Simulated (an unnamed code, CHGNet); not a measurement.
Ladder of methods for the lattice parameter c of 1T (CdI2-type) ZrS₂

Reference value: 5.805 Å (measured, temperature not stated, zero-point anharmonic expansion removed (computed with revB86b-DF2); no thermal correction; as tabulated in Björkman (2014), arXiv:1406.2436).

| level (code) | value (Å) | difference (%) |
|---|---|---|
| CHGNet-r²SCAN | 6.285 | +8.27 |
| PBE (unnamed code) | 6.740 | +16.1 |
| PBE-D4 (unnamed code) | 5.822 | +0.29 |
| r²SCAN-D4 (unnamed code) | 5.933 | +2.20 |
| LC-ωPBE (unnamed code) | 6.353 | +9.44 |

The reference's temperature isn't stated, so close values are not ranked against it. Off by more than 1.75 %, or 2.45 % on the side where a correction would as a rule narrow the miss (bounds picked here): PBE (+16.1 %), LC-ωPBE (+9.44 %), CHGNet-r²SCAN (+8.27 %), r²SCAN-D4 (+2.20 %).

Zero-point expansion is removed from the measured value but thermal expansion isn't, so the latter still enters the comparison with these static cells.  PBE: for a layered or molecular solid the relaxed cell lies over 5 % above the published volume, where the minimum can be shallow. PBE, LC-ωPBE: the cell comes from a level without a dispersion term, which matters for the spacing of layers, chains or molecules. Cutoffs and k meshes differ between the levels. The unnamed code's density-functional and Hartree–Fock values are scalar-relativistic unless marked +SOC, with PAW data made under PBE.

Machine-learned potentials (CHGNet-r²SCAN) are trained on DFT data: a solid inside that data is no test of them.

Differences are worked out from the printed values.

The unnamed code is a quantum-chemistry and plane-wave program.
